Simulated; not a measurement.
With DFT-PBE with PAW potentials, La$_{2}$O$_{3}$ in the La2O3 or Ni2Al3 type structure (P-3m1) relaxes to a = 3.941 Å, c = 6.188 Å. O on 2d has 4 nearest neighbours from 2.37 Å (tetrahedral); O on 1a has 6 nearest neighbours from 2.74 Å (octahedral). Against the elements it lies at -3.38 eV/atom, with no fitted shifts.

It is gapped at this level: 3.83 eV (indirect). The valence maximum lies on the H–A line, 26 % of the way from H and the conduction minimum at M (3 equivalent valleys).

Measured, for comparison: gap (eV) 5.50 [optical gap; temperature not stated; phase assumed; as given in arXiv:1208.0503] against 3.83 (no spin–orbit coupling); a (Å) 3.934 [room temperature; 300 K; as given in Juan A. Santana, Jaron T. Krogel, Paul R. C. Kent et al., The Journal of Chemical Physics (2016), arXiv:1608.06321] against 3.941; c (Å) 6.130 [temperature not stated; as given in arXiv:1107.4261] against 6.188. The calculation is for a static lattice.

The cell was relaxed with PBE under the symmetry of its start. The references are the lowest solids computed at this level, not always the standard phases (solids in place of the gases). Spin–orbit coupling is left out wherever it is not named.

Potentials: the earlier of the program's two PAW sets.
